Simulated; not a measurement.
# BSiN (triplet): PBE, BLYP, r2SCAN, B97M-V, PBE0, B3LYP over vertical spin and charge gaps, def2-QZVPP

Aim: run BSiN (triplet) with these functionals over vertical spin and charge gaps, and hold them against the top wave-function level at the same points.

Method: def2-QZVPP, all electrons in the functionals; program: unnamed code, Gaussian basis.

Plan: PBE, BLYP, r2SCAN, B97M-V, PBE0, B3LYP, at charge 0, triplet; charge 0, singlet; charge 0, quintet; charge 1, doublet; charge 1, quartet.

2 further runs of the same task are left out: 2 set aside as unsound or not needed.

## Step 1: The geometry

The geometry is a PBE0/def2-TZVP stationary point (not a proven minimum).

3 atoms, charge 0, spin multiplicity 3.

Atoms are counted from 1 here; the program's logs count them from 0.

Bond lengths: B1–Si2 1.862 Å, Si2–N3 1.606 Å. Angles: B1–Si2–N3 180.0°.

No dispersion term is added; B97M-V holds VV10 nonlocal correlation. B3LYP takes the VWN-RPA correlation.

The geometry shown and the zero of energy belong to the point charge 0, triplet. The yardstick, UCCSD(T), and other wave-function levels (R restricted, U unrestricted, valence and pair active spaces) come from earlier runs.

## Step 2: PBE, charge 0, triplet

in.yaml reads:

```yaml
crystal:
  periodic: [false, false, false]
  atoms:
    - {symbol: B, position_ang: [0.000000, 0.000000, 1.776800]}
    - {symbol: Si, position_ang: [0.000000, 0.000000, -0.085500]}
    - {symbol: N, position_ang: [0.000000, 0.000000, -1.691300]}
basis:
  gaussian: {orbitals: "def2-QZVPP.json"}
magnetization: {spin_polarized: true, initial_magnetization: 2}
hamiltonian: {xc: {name: PBE}}
output: {orbitals: {seedname: orbitals}}
```

On the command line:

```console
> dft run in.yaml --threads 1 --pin off --events-out ev --progress --plain --max-ram 2393MiB
```

The log of the run (excerpt; [...] marks lines left out):

```text
Functional definition: PBE
  name "PBE"
  cite "Perdew, Burke & Ernzerhof, Phys. Rev. Lett. 77, 3865 (1996) doi:10.1103/PhysRevLett.77.3865"
  parent pbe
[...]
717 factors; their error is unknown
[...]
mean field -10030.99081178 eV, -368.6321130832 hartree, gradient 1.8e-5 eV, S^2 2.134838; 9 other end points of the search recorded, 0 dependent functions left out
reference -10030.99085278 eV, -368.6321145900 hartree; 14, 12 occupied and 170, 172 virtual orbitals, 717 factors
Total energy: -10030.99085278 eV, -368.6321145900 hartree
```

Wall time 31 s (1 thread of Arm Neoverse V1, shared host); peak memory 0.37 GiB.

From the report: ⟨S²⟩ of the determinant 2.135 (pure triplet: 2.00).

## Step 3: PBE, charge 0, singlet

in.yaml: that of step 2 with these lines changed.

```diff
@@ -8,3 +8,3 @@
   gaussian: {orbitals: "def2-QZVPP.json"}
-magnetization: {spin_polarized: true, initial_magnetization: 2}
+magnetization: {spin_polarized: true, initial_magnetization: 0}
 hamiltonian: {xc: {name: PBE}}
```

Launched as before.

The log of the run (excerpt; [...] marks lines left out):

```text
Functional definition: PBE
  name "PBE"
  cite "Perdew, Burke & Ernzerhof, Phys. Rev. Lett. 77, 3865 (1996) doi:10.1103/PhysRevLett.77.3865"
  parent pbe
[...]
717 factors; their error is unknown
[...]
mean field -10031.08040291 eV, -368.6354054964 hartree, gradient 1.1e-5 eV, S^2 0.633326; 16 other end points of the search recorded, 0 dependent functions left out
reference -10031.08044081 eV, -368.6354068893 hartree; 13, 13 occupied and 171, 171 virtual orbitals, 717 factors
Total energy: -10031.08044081 eV, -368.6354068893 hartree
```

Run time: 52 s. Hardware: 1 thread of Arm Neoverse V1, shared host; peak memory 0.43 GiB.

From the report: ⟨S²⟩ of the determinant 0.633 (pure singlet: 0.00). The determinant is far from a pure spin state, so its energy mixes those of several spin states (harmless only where they are near-degenerate, as at dissociation).

From charge 0, triplet: -2.1 kcal/mol.

## Step 4: PBE, charge 0, quintet

in.yaml: that of step 3 with these lines changed.

```diff
@@ -8,3 +8,3 @@
   gaussian: {orbitals: "def2-QZVPP.json"}
-magnetization: {spin_polarized: true, initial_magnetization: 0}
+magnetization: {spin_polarized: true, initial_magnetization: 4}
 hamiltonian: {xc: {name: PBE}}
```

Same command.

The log of the run (excerpt; [...] marks lines left out):

```text
Functional definition: PBE
  name "PBE"
  cite "Perdew, Burke & Ernzerhof, Phys. Rev. Lett. 77, 3865 (1996) doi:10.1103/PhysRevLett.77.3865"
  parent pbe
[...]
717 factors; their error is unknown
[...]
mean field -10030.09295313 eV, -368.5991173862 hartree, gradient 5.0e-5 eV, S^2 6.008049; 5 other end points of the search recorded, 0 dependent functions left out
reference -10030.09299592 eV, -368.5991189589 hartree; 15, 11 occupied and 169, 173 virtual orbitals, 717 factors
Total energy: -10030.09299592 eV, -368.5991189589 hartree
```

Run time: 16 s. Hardware: 1 thread of Arm Neoverse V1, shared host; peak memory 0.32 GiB.

From the report: ⟨S²⟩ of the determinant 6.008 (pure quintet: 6.00).

From charge 0, triplet: +20.7 kcal/mol.

## Step 5: PBE, charge 1, doublet

in.yaml: that of step 4 with these lines changed.

```diff
@@ -8,3 +8,4 @@
   gaussian: {orbitals: "def2-QZVPP.json"}
-magnetization: {spin_polarized: true, initial_magnetization: 4}
+total_charge: 1
+magnetization: {spin_polarized: true, initial_magnetization: 1}
 hamiltonian: {xc: {name: PBE}}
```

Launched as before.

The log of the run (excerpt; [...] marks lines left out):

```text
Functional definition: PBE
  name "PBE"
  cite "Perdew, Burke & Ernzerhof, Phys. Rev. Lett. 77, 3865 (1996) doi:10.1103/PhysRevLett.77.3865"
  parent pbe
[...]
717 factors; their error is unknown
[...]
mean field -10021.85643845 eV, -368.2964310547 hartree, gradient 4.8e-5 eV, S^2 1.436596; 14 other end points of the search recorded, 0 dependent functions left out
reference -10021.85648315 eV, -368.2964326975 hartree; 13, 12 occupied and 171, 172 virtual orbitals, 717 factors
Total energy: -10021.85648315 eV, -368.2964326975 hartree
```

It took 41 s on 1 thread of Arm Neoverse V1, shared host; peak memory 0.38 GiB.

From the report: ⟨S²⟩ of the determinant 1.437 (pure doublet: 0.75). The determinant is far from a pure spin state, so its energy mixes those of several spin states (harmless only where they are near-degenerate, as at dissociation).

From charge 0, triplet: +210.6 kcal/mol.

## Step 6: PBE, charge 1, quartet

in.yaml: that of step 5 with these lines changed.

```diff
@@ -9,3 +9,3 @@
 total_charge: 1
-magnetization: {spin_polarized: true, initial_magnetization: 1}
+magnetization: {spin_polarized: true, initial_magnetization: 3}
 hamiltonian: {xc: {name: PBE}}
```

Launched as before.

The log of the run (excerpt; [...] marks lines left out):

```text
Functional definition: PBE
  name "PBE"
  cite "Perdew, Burke & Ernzerhof, Phys. Rev. Lett. 77, 3865 (1996) doi:10.1103/PhysRevLett.77.3865"
  parent pbe
[...]
717 factors; their error is unknown
[...]
mean field -10021.04400501 eV, -368.2665746766 hartree, gradient 1.4e-5 eV, S^2 3.756732; 14 other end points of the search recorded, 0 dependent functions left out
reference -10021.04404973 eV, -368.2665763198 hartree; 14, 11 occupied and 170, 173 virtual orbitals, 717 factors
Total energy: -10021.04404973 eV, -368.2665763198 hartree
```

Run time: 42 s. Hardware: 1 thread of Arm Neoverse V1, shared host; peak memory 0.37 GiB.

From the report: ⟨S²⟩ of the determinant 3.757 (pure quartet: 3.75).

From charge 0, triplet: +229.4 kcal/mol.

## Step 7: BLYP, charge 0, triplet

in.yaml: that of step 6 with these lines changed.

```diff
@@ -8,5 +8,3 @@
   gaussian: {orbitals: "def2-QZVPP.json"}
-total_charge: 1
-magnetization: {spin_polarized: true, initial_magnetization: 3}
-hamiltonian: {xc: {name: PBE}}
-output: {orbitals: {seedname: orbitals}}
+magnetization: {spin_polarized: true, initial_magnetization: 2}
+hamiltonian: {xc: {name: BLYP}}
```

Same command.

The log of the run (excerpt; [...] marks lines left out):

```text
Functional definition: BLYP
  name "BLYP"
  cite "Becke, Phys. Rev. A 38, 3098 (1988) doi:10.1103/PhysRevA.38.3098"
  cite "Lee, Yang & Parr, Phys. Rev. B 37, 785 (1988) doi:10.1103/PhysRevB.37.785"
[...]
717 factors; their error is unknown
[...]
mean field -10037.47732089 eV, -368.8704878963 hartree, gradient 1.5e-5 eV, S^2 2.026167; 11 other end points of the search recorded, 0 dependent functions left out
reference -10037.47759912 eV, -368.8704981210 hartree; 14, 12 occupied and 170, 172 virtual orbitals, 717 factors
Total energy: -10037.47759912 eV, -368.8704981210 hartree
```

It took 41 s on 1 thread of Arm Neoverse V1, shared host; peak memory 0.42 GiB.

From the report: ⟨S²⟩ of the determinant 2.026 (pure triplet: 2.00).

## Step 8: BLYP, charge 0, singlet

in.yaml: that of step 7 with these lines changed.

```diff
@@ -8,3 +8,3 @@
   gaussian: {orbitals: "def2-QZVPP.json"}
-magnetization: {spin_polarized: true, initial_magnetization: 2}
+magnetization: {spin_polarized: true, initial_magnetization: 0}
 hamiltonian: {xc: {name: BLYP}}
```

Launched as before.

The log of the run (excerpt; [...] marks lines left out):

```text
Functional definition: BLYP
  name "BLYP"
  cite "Becke, Phys. Rev. A 38, 3098 (1988) doi:10.1103/PhysRevA.38.3098"
  cite "Lee, Yang & Parr, Phys. Rev. B 37, 785 (1988) doi:10.1103/PhysRevB.37.785"
[...]
717 factors; their error is unknown
[...]
mean field -10037.70166348 eV, -368.8787323345 hartree, gradient 1.7e-5 eV, S^2 0.548408; 18 other end points of the search recorded, 0 dependent functions left out
reference -10037.70193767 eV, -368.8787424105 hartree; 13, 13 occupied and 171, 171 virtual orbitals, 717 factors
Total energy: -10037.70193767 eV, -368.8787424105 hartree
```

It took 52 s on 1 thread of Arm Neoverse V1, shared host; peak memory 0.42 GiB.

From the report: ⟨S²⟩ of the determinant 0.548 (pure singlet: 0.00). The determinant is far from a pure spin state, so its energy mixes those of several spin states (harmless only where they are near-degenerate, as at dissociation).

From charge 0, triplet: -5.2 kcal/mol.

## Step 9: BLYP, charge 0, quintet

in.yaml: that of step 8 with these lines changed.

```diff
@@ -8,3 +8,3 @@
   gaussian: {orbitals: "def2-QZVPP.json"}
-magnetization: {spin_polarized: true, initial_magnetization: 0}
+magnetization: {spin_polarized: true, initial_magnetization: 4}
 hamiltonian: {xc: {name: BLYP}}
```

The command is unchanged.

The log of the run (excerpt; [...] marks lines left out):

```text
Functional definition: BLYP
  name "BLYP"
  cite "Becke, Phys. Rev. A 38, 3098 (1988) doi:10.1103/PhysRevA.38.3098"
  cite "Lee, Yang & Parr, Phys. Rev. B 37, 785 (1988) doi:10.1103/PhysRevB.37.785"
[...]
717 factors; their error is unknown
[...]
mean field -10036.40601091 eV, -368.8311179806 hartree, gradient 1.4e-5 eV, S^2 6.008574; 5 other end points of the search recorded, 0 dependent functions left out
reference -10036.40629030 eV, -368.8311282479 hartree; 15, 11 occupied and 169, 173 virtual orbitals, 717 factors
Total energy: -10036.40629030 eV, -368.8311282479 hartree
```

It took 17 s on 1 thread of Arm Neoverse V1, shared host; peak memory 0.31 GiB.

From the report: ⟨S²⟩ of the determinant 6.009 (pure quintet: 6.00).

From charge 0, triplet: +24.7 kcal/mol.

## Step 10: BLYP, charge 1, doublet

in.yaml: that of step 9 with these lines changed.

```diff
@@ -8,3 +8,4 @@
   gaussian: {orbitals: "def2-QZVPP.json"}
-magnetization: {spin_polarized: true, initial_magnetization: 4}
+total_charge: 1
+magnetization: {spin_polarized: true, initial_magnetization: 1}
 hamiltonian: {xc: {name: BLYP}}
```

The command is unchanged.

The log of the run (excerpt; [...] marks lines left out):

```text
Functional definition: BLYP
  name "BLYP"
  cite "Becke, Phys. Rev. A 38, 3098 (1988) doi:10.1103/PhysRevA.38.3098"
  cite "Lee, Yang & Parr, Phys. Rev. B 37, 785 (1988) doi:10.1103/PhysRevB.37.785"
[...]
717 factors; their error is unknown
[...]
mean field -10028.50914873 eV, -368.5409136483 hartree, gradient 4.0e-5 eV, S^2 1.267521; 12 other end points of the search recorded, 0 dependent functions left out
reference -10028.50944822 eV, -368.5409246541 hartree; 13, 12 occupied and 171, 172 virtual orbitals, 717 factors
Total energy: -10028.50944822 eV, -368.5409246541 hartree
```

Run time: 48 s. Hardware: 1 thread of Arm Neoverse V1, shared host; peak memory 0.41 GiB.

From the report: ⟨S²⟩ of the determinant 1.268 (pure doublet: 0.75). The determinant is far from a pure spin state, so its energy mixes those of several spin states (harmless only where they are near-degenerate, as at dissociation).

From charge 0, triplet: +206.8 kcal/mol.

## Step 11: BLYP, charge 1, quartet

in.yaml: that of step 10 with these lines changed.

```diff
@@ -9,3 +9,3 @@
 total_charge: 1
-magnetization: {spin_polarized: true, initial_magnetization: 1}
+magnetization: {spin_polarized: true, initial_magnetization: 3}
 hamiltonian: {xc: {name: BLYP}}
```

Launched as before.

The log of the run (excerpt; [...] marks lines left out):

```text
Functional definition: BLYP
  name "BLYP"
  cite "Becke, Phys. Rev. A 38, 3098 (1988) doi:10.1103/PhysRevA.38.3098"
  cite "Lee, Yang & Parr, Phys. Rev. B 37, 785 (1988) doi:10.1103/PhysRevB.37.785"
[...]
717 factors; their error is unknown
[...]
mean field -10027.66636297 eV, -368.5099418426 hartree, gradient 2.6e-5 eV, S^2 3.758651; 12 other end points of the search recorded, 0 dependent functions left out
reference -10027.66666160 eV, -368.5099528173 hartree; 14, 11 occupied and 170, 173 virtual orbitals, 717 factors
Total energy: -10027.66666160 eV, -368.5099528173 hartree
```

Wall time 42 s (1 thread of Arm Neoverse V1, shared host); peak memory 0.37 GiB.

From the report: ⟨S²⟩ of the determinant 3.759 (pure quartet: 3.75).

From charge 0, triplet: +226.2 kcal/mol.

## Step 12: r2SCAN, charge 0, triplet

in.yaml: that of step 11 with these lines changed.

```diff
@@ -8,4 +8,3 @@
   gaussian: {orbitals: "def2-QZVPP.json"}
-total_charge: 1
-magnetization: {spin_polarized: true, initial_magnetization: 3}
-hamiltonian: {xc: {name: BLYP}}
+magnetization: {spin_polarized: true, initial_magnetization: 2}
+hamiltonian: {xc: {name: r2SCAN}}
```

Launched as before.

The log of the run (excerpt; [...] marks lines left out):

```text
Functional definition: r2SCAN
  name "r2SCAN"
  cite "Furness, Kaplan, Ning, Perdew & Sun, J. Phys. Chem. Lett. 11, 8208 (2020) doi:10.1021/acs.jpclett.0c02405"
  cite "Furness, Kaplan, Ning, Perdew & Sun, J. Phys. Chem. Lett. 11, 9248 (2020) doi:10.1021/acs.jpclett.0c03077"
  parent r2scan
[...]
717 factors; their error is unknown
[...]
mean field -10035.70095584 eV, -368.8052076847 hartree, gradient 7.8e-5 eV, S^2 2.463423; 6 other end points of the search recorded, 0 dependent functions left out
reference -10035.70097393 eV, -368.8052083495 hartree; 14, 12 occupied and 170, 172 virtual orbitals, 717 factors
Total energy: -10035.70097393 eV, -368.8052083495 hartree
```

Wall time 51 s (1 thread of Arm Neoverse V1, shared host); peak memory 0.43 GiB.

From the report: ⟨S²⟩ of the determinant 2.463 (pure triplet: 2.00).

(Continued in part 2 of 3.)
